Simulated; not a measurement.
# C2H5FS2: a spread of methods and bases, part 2 of 2

Gaussian basis; the settings change from run to run.

### Step 6. B2GP-PLYP/def2-mTZVP

in.yaml

```yaml
crystal:
  periodic: [false, false, false]
  atoms:
    - {symbol: C, position_ang: [-0.540923, 0.073234, 1.081849]}
    - {symbol: C, position_ang: [0.200154, -0.805060, 0.114819]}
    - {symbol: F, position_ang: [1.557718, -0.649035, 0.309394]}
    - {symbol: S, position_ang: [-0.218634, -0.570339, -1.630825]}
    - {symbol: S, position_ang: [-0.018591, 1.435223, -1.928983]}
    - {symbol: H, position_ang: [-0.347049, 1.124331, 0.863811]}
    - {symbol: H, position_ang: [-1.613373, -0.111539, 1.012379]}
    - {symbol: H, position_ang: [-0.205937, -0.144516, 2.097885]}
    - {symbol: H, position_ang: [-0.033629, -1.866071, 0.268040]}
    - {symbol: H, position_ang: [1.303465, 1.462673, -2.185471]}
basis:
  gaussian: {orbitals: def2-mTZVP}
hamiltonian: {xc: {name: B2GP-PLYP}}
output: {forces: true}
```

The run is started by

```
$ dft run in.yaml --threads 4 --pin off --events-out ev --progress --plain --max-ram 10444MiB
```

Output, cut to the lines that bear on the results:

```text
Functional definition: B2GP-PLYP
  name "B2GP-PLYP"
  cite "Karton, Tarnopolsky, Lamère, Schatz & Martin, J. Phys. Chem. A 112, 12868 (2008) doi:10.1021/jp801805p"
  cite "Becke, Phys. Rev. A 38, 3098 (1988) doi:10.1103/PhysRevA.38.3098"
  cite "Lee, Yang & Parr, Phys. Rev. B 37, 785 (1988) doi:10.1103/PhysRevB.37.785"
[...]
1067 factors; integrals over basis functions are off by at most 1.1e-3 eV
[...]
mean field -26520.79881805 eV, -974.6213801203 hartree, gradient 3.6e-6 eV, S^2 0.000000; 0 other end points of the search recorded, 0 dependent functions left out
13 core orbitals not correlated: weight in the atoms' cores, before any rotation towards them, 1.000 or more for the frozen orbitals, at most 0.000 for the correlated occupied ones
reference -26520.79893922 eV, -974.6213845731 hartree; 16, 16 occupied and 87, 87 virtual orbitals, 1067 factors
[...]
Atom 0 at    -0.540923     0.073234     1.081849 Å, force    -0.044496     0.159959     0.160450 eV/Å
Atom 1 at     0.200154    -0.805060     0.114819 Å, force    -0.471875    -0.407957     0.155797 eV/Å
Atom 2 at     1.557718    -0.649035     0.309394 Å, force     0.461966     0.083737     0.090042 eV/Å
Atom 3 at    -0.218634    -0.570339    -1.630825 Å, force    -0.189337    -0.712674    -0.246264 eV/Å
Atom 4 at    -0.018591     1.435223    -1.928983 Å, force     0.019851     0.736690    -0.110509 eV/Å
Atom 5 at    -0.347049     1.124331     0.863811 Å, force    -0.046589    -0.162231     0.071909 eV/Å
Atom 6 at    -1.613373    -0.111539     1.012379 Å, force     0.140240     0.029624     0.003901 eV/Å
Atom 7 at    -0.205937    -0.144516     2.097885 Å, force    -0.049655     0.034301    -0.137209 eV/Å
Atom 8 at    -0.033629    -1.866071     0.268040 Å, force     0.080647     0.201679     0.029670 eV/Å
Atom 9 at     1.303465     1.462673    -2.185471 Å, force     0.099248     0.036871    -0.017788 eV/Å
Dipole moment:    -0.120888    -0.002837     0.197772 e Å
```

It took 6 s on 4 threads of AMD EPYC 7B13, shared host; peak memory 0.47 GiB.

Largest force 0.777 eV/Å, dipole 1.11 D.

### Step 7. PBE0-DH/def2-mTZVPP

in.yaml: that of step 6 with these lines changed.

```diff
@@ -14,4 +14,3 @@
 basis:
-  gaussian: {orbitals: def2-mTZVP}
-hamiltonian: {xc: {name: B2GP-PLYP}}
-output: {forces: true}
+  gaussian: {orbitals: def2-mTZVPP}
+hamiltonian: {xc: {name: PBE0-DH}}
```

The command is unchanged.

Output, cut to the lines that bear on the results:

```text
Functional definition: PBE0-DH
  name "PBE0-DH"
  cite "Brémond & Adamo, J. Chem. Phys. 135, 024106 (2011) doi:10.1063/1.3604569"
  cite "Perdew, Burke & Ernzerhof, Phys. Rev. Lett. 77, 3865 (1996) doi:10.1103/PhysRevLett.77.3865"
[...]
1284 factors; integrals over basis functions are off by at most 1.3e-3 eV
[...]
mean field -26527.90875143 eV, -974.8826653527 hartree, gradient 4.3e-6 eV, S^2 0.000000; 0 other end points of the search recorded, 0 dependent functions left out
13 core orbitals not correlated: weight in the atoms' cores, before any rotation towards them, 1.000 or more for the frozen orbitals, at most 0.000 for the correlated occupied ones
reference -26527.90876707 eV, -974.8826659275 hartree; 16, 16 occupied and 112, 112 virtual orbitals, 1284 factors
second order -27.10181198 eV of doubles, -0.00000000 eV of singles
Total energy: -26531.29649357 eV, -975.0071625800 hartree
```

It took 3.2 s on 4 threads of AMD EPYC 7B13, shared host; peak memory 0.47 GiB.

### Step 8. r2SCAN0/aug-pcseg-2

Set apart from the defaults: a grid of angular degree 23.

in.yaml: that of step 7 with these lines changed.

```diff
@@ -14,3 +14,4 @@
 basis:
-  gaussian: {orbitals: def2-mTZVPP}
-hamiltonian: {xc: {name: PBE0-DH}}
+  gaussian: {orbitals: aug-pcseg-2, final_grid: {core_spheres: 8, valence_spheres: 7, degree: 23}}
+hamiltonian: {xc: {name: r2SCAN0}}
+output: {forces: true}
```

The command is unchanged.

Output, cut to the lines that bear on the results:

```text
Functional definition: r2SCAN0
  name "r2SCAN0"
  cite "Bursch, Neugebauer, Ehlert & Grimme, J. Chem. Phys. 156, 134105 (2022) doi:10.1063/5.0086040"
  cite "Furness, Kaplan, Ning, Perdew & Sun, J. Phys. Chem. Lett. 11, 8208 (2020) doi:10.1021/acs.jpclett.0c02405"
  cite "Furness, Kaplan, Ning, Perdew & Sun, J. Phys. Chem. Lett. 11, 9248 (2020) doi:10.1021/acs.jpclett.0c03077"
  parent r2scan
[...]
1574 factors; their error is unknown
[...]
mean field -26541.63067896 eV, -975.3869368885 hartree, gradient 3.7e-5 eV, S^2 0.000000; 0 other end points of the search recorded, 0 dependent functions left out
[...]
reference -26541.63069853 eV, -975.3869376076 hartree; 29, 29 occupied and 324, 324 virtual orbitals, 1574 factors
Total energy: -26541.63069853 eV, -975.3869376076 hartree
Atom 0 at    -0.540923     0.073234     1.081849 Å, force    -0.039000     0.076340     0.070327 eV/Å
Atom 1 at     0.200154    -0.805060     0.114819 Å, force     0.000941    -0.140097     0.078259 eV/Å
Atom 2 at     1.557718    -0.649035     0.309394 Å, force    -0.184512    -0.001687    -0.032481 eV/Å
Atom 3 at    -0.218634    -0.570339    -1.630825 Å, force     0.029757     0.040009     0.051556 eV/Å
Atom 4 at    -0.018591     1.435223    -1.928983 Å, force     0.157551    -0.030714    -0.027746 eV/Å
Atom 5 at    -0.347049     1.124331     0.863811 Å, force    -0.028656    -0.206677     0.040874 eV/Å
Atom 6 at    -1.613373    -0.111539     1.012379 Å, force     0.205023     0.027111     0.003008 eV/Å
Atom 7 at    -0.205937    -0.144516     2.097885 Å, force    -0.054839     0.036498    -0.185322 eV/Å
Atom 8 at    -0.033629    -1.866071     0.268040 Å, force     0.066641     0.201846    -0.023035 eV/Å
Atom 9 at     1.303465     1.462673    -2.185471 Å, force    -0.152907    -0.002629     0.024560 eV/Å
Dipole moment:    -0.135462    -0.014326     0.219104 e Å
```

It took 14 s on 4 threads of AMD EPYC 7B13, shared host; peak memory 1.5 GiB.

Largest force 0.214 eV/Å, dipole 1.24 D.

### Step 9. r2SCAN50/6-31G

Set apart from the defaults: charge +1, multiplicity 2, D4 dispersion.

in.yaml: that of step 8 with these lines changed.

```diff
@@ -14,4 +14,6 @@
 basis:
-  gaussian: {orbitals: aug-pcseg-2, final_grid: {core_spheres: 8, valence_spheres: 7, degree: 23}}
-hamiltonian: {xc: {name: r2SCAN0}}
+  gaussian: {orbitals: 6-31G}
+total_charge: 1
+magnetization: {spin_polarized: true, initial_magnetization: 1}
+hamiltonian: {xc: {name: r2SCAN50}, dispersion: d4}
 output: {forces: true}
```

The command is unchanged.

Output, cut to the lines that bear on the results:

```text
Functional definition: r2SCAN50
  name "r2SCAN50"
  cite "Bursch, Neugebauer, Ehlert & Grimme, J. Chem. Phys. 156, 134105 (2022) doi:10.1063/5.0086040"
  cite "Furness, Kaplan, Ning, Perdew & Sun, J. Phys. Chem. Lett. 11, 8208 (2020) doi:10.1021/acs.jpclett.0c02405"
  cite "Furness, Kaplan, Ning, Perdew & Sun, J. Phys. Chem. Lett. 11, 9248 (2020) doi:10.1021/acs.jpclett.0c03077"
  parent r2scan
[...]
774 factors; integrals over basis functions are off by at most 2.8e-4 eV
[...]
mean field -26523.24256294 eV, -974.7111860886 hartree, gradient 1.7e-5 eV, S^2 0.755099; 2 other end points of the search recorded, 0 dependent functions left out
[...]
reference -26523.24256781 eV, -974.7111862674 hartree; 29, 28 occupied and 34, 35 virtual orbitals, 774 factors
Total energy: -26523.31168172 eV, -974.7137261567 hartree
Atom 0 at    -0.540923     0.073234     1.081849 Å, force    -0.463843     0.367530    -0.682983 eV/Å
Atom 1 at     0.200154    -0.805060     0.114819 Å, force     0.134396    -1.814373     2.705076 eV/Å
Atom 2 at     1.557718    -0.649035     0.309394 Å, force     0.516083     0.392017    -0.517064 eV/Å
Atom 3 at    -0.218634    -0.570339    -1.630825 Å, force    -0.993569    -1.926201    -0.780165 eV/Å
Atom 4 at    -0.018591     1.435223    -1.928983 Å, force    -0.103462     2.565029    -0.928332 eV/Å
Atom 5 at    -0.347049     1.124331     0.863811 Å, force    -0.043986    -0.178219     0.219559 eV/Å
Atom 6 at    -1.613373    -0.111539     1.012379 Å, force     0.158824     0.115735     0.190363 eV/Å
Atom 7 at    -0.205937    -0.144516     2.097885 Å, force     0.007900    -0.127022    -0.362003 eV/Å
Atom 8 at    -0.033629    -1.866071     0.268040 Å, force     0.124488     0.375614    -0.021961 eV/Å
Atom 9 at     1.303465     1.462673    -2.185471 Å, force     0.663169     0.229890     0.177510 eV/Å
Dipole moment:    -0.192264    -0.087293    -0.157779 e Å
```

Run time: 7.5 s. Hardware: 4 threads of AMD EPYC 7B13, shared host; peak memory 0.47 GiB.

Largest force 3.260 eV/Å, ⟨S²⟩ 0.755.

### Step 10. wB97X/aug-cc-pVTZ

This run has charge +1, multiplicity 2, coordinates scaled by 1.25, density fitting with cc-pVTZ-jkfit.

in.yaml

```yaml
crystal:
  periodic: [false, false, false]
  atoms:
    - {symbol: C, position_ang: [-0.676154, 0.091543, 1.352311]}
    - {symbol: C, position_ang: [0.250192, -1.006325, 0.143524]}
    - {symbol: F, position_ang: [1.947148, -0.811294, 0.386743]}
    - {symbol: S, position_ang: [-0.273293, -0.712923, -2.038531]}
    - {symbol: S, position_ang: [-0.023239, 1.794028, -2.411229]}
    - {symbol: H, position_ang: [-0.433811, 1.405414, 1.079764]}
    - {symbol: H, position_ang: [-2.016716, -0.139424, 1.265473]}
    - {symbol: H, position_ang: [-0.257421, -0.180645, 2.622356]}
    - {symbol: H, position_ang: [-0.042036, -2.332588, 0.335050]}
    - {symbol: H, position_ang: [1.629331, 1.828341, -2.731838]}
basis:
  gaussian: {orbitals: aug-cc-pVTZ, fitting: {mean_field: cc-pVTZ-jkfit}}
total_charge: 1
magnetization: {spin_polarized: true, initial_magnetization: 1}
hamiltonian: {xc: {name: wB97X}}
```

The command is unchanged.

Output, cut to the lines that bear on the results:

```text
Functional definition: wB97X
  name "wB97X"
  cite "Chai & Head-Gordon, J. Chem. Phys. 128, 084106 (2008) doi:10.1063/1.2834918"
  cite "Becke, J. Chem. Phys. 107, 8554 (1997) doi:10.1063/1.475007"
[...]
  # The coefficients of nought are those of the uniform gas.
[...]
      + exact_x_lr(omega)
[...]
      + integral(e_c_pw_opposite_spin*poly(b97_u_opposite, 1, cos1, cos2, cos3, cos4))
629 factors; integrals over basis functions are off by at most 8.4e-1 eV
629 factors; integrals over basis functions are off by at most 2.9e-3 eV
[...]
mean field -26525.92656785 eV, -974.8098214496 hartree, gradient 9.4e-6 eV, S^2 0.789252; 6 other end points of the search recorded, 0 dependent functions left out
reference -26525.92651939 eV, -974.8098196688 hartree; 29, 28 occupied and 324, 325 virtual orbitals, 629 factors
Total energy: -26525.92651939 eV, -974.8098196688 hartree
```

It took 92 s on 4 threads of AMD EPYC 7B13, shared host; peak memory 1.8 GiB.

⟨S²⟩ 0.789.

### Step 11. All runs side by side

```csv
level,charge,multiplicity,geometry,functions,energy (eV),time
SVWN5/def2-mTZVP,0,3,relaxed,116,-26429.562,6 s
rPW86-PBE/def2-SVPD,0,3,"relaxed, point charge",157,-26558.178,1.9 s
revPBE0/cc-pVDZ,1,2,relaxed,103,-26528.380,4.7 s
wPBEh/cc-pVTZ,0,1,relaxed,228,-26534.796,4.7 s
B2GP-PLYP/def2-mTZVP,0,1,relaxed,116,-26529.111,6 s
PBE0-DH/def2-mTZVPP,0,1,relaxed,141,-26531.296,3.2 s
r2SCAN0/aug-pcseg-2,0,1,relaxed,353,-26541.631,14 s
r2SCAN50/6-31G,1,2,relaxed,63,-26523.312,7.5 s
wB97X/aug-cc-pVTZ,1,2,scaled,353,-26525.927,92 s
```

### Step 12. Results

The summary covers parts 1 to 2.

| quantity | value |
| --- | --- |
| runs | 9 |
| quickest | rPW86-PBE/def2-SVPD, 1.9 s |
| slowest | wB97X/aug-cc-pVTZ, 92 s |
| spread of total energies, same state and geometry | 12.5 eV |
| dipole, same state and geometry | 1.11 to 1.24 D |

wB97X/aug-cc-pVTZ took 48 times as long as rPW86-PBE/def2-SVPD. The jobs differ in tasks and options as well as level. At the PBE0-D4/def2-TZVP geometry and in the same state, the sound runs without point charges leave forces up to 0.78 eV/Å (B2GP-PLYP/def2-mTZVP).
